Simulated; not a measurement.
According to DFT-PBEsol with PAW potentials, BAs in the zinc blende structure (F-43m) relaxes to a = 4.768 Å. B has 4 nearest neighbours from 2.06 Å (tetrahedral); As has 4 nearest neighbours from 2.06 Å (tetrahedral). Its formation energy from the elements is -0.038 eV/atom, with no fitted shifts.

It is gapped at this level: 1.08 eV (indirect). The valence maximum lies at Γ and the conduction minimum on the Γ–X line, 80 % of the way from Γ (6 equivalent valleys). HSE06 on the same cell gives 1.82 eV. Gap from PBEsol with spin–orbit coupling: 1.01 eV. Electrons at the band edge weigh 0.21, 0.21, 1.1 mₑ (principal values).

The bulk modulus is 140 GPa. The relaxed-ion elastic constants in GPa are C11 = 278, C12 = 71.7, C44 = 150. The elastic constants imply a Debye temperature near 680 K. Perturbation theory gives ε∞ = 9.87. Born charges are B -0.49, As +0.49 e.

Measured, for comparison: gap (eV) 1.82 [indirect, absorption edge; room temperature; sources disagree; as given in Joon Sang Kang, Man Li, Huan Wu et al., Applied Physics Letters (2019), arXiv:1911.11281] against 1.08 (1.01 with spin–orbit coupling); HSE06 1.82; a (Å) 4.777 [room temperature; as given in M J Lucero, T M Henderson, G E Scuseria, Journal of Physics Condensed Matter (2012), arXiv:1111.4515] against 4.768; B₀ (GPa) 142 [temperature not stated; as given in PMC11618452 (zinc blende boron arsenide), quoting Tian et al.] against 140. The calculation is for a static lattice.

Symmetry was held in the PBEsol relaxation. The references are the lowest solids computed at this level, not always the standard phases. Spin–orbit coupling is left out wherever it is not named.

Potentials: the earlier of the program's two PAW sets. The files were generated under PBE; for other functionals the program regenerates the frozen cores, and for LDA and PBEsol the local potential too.
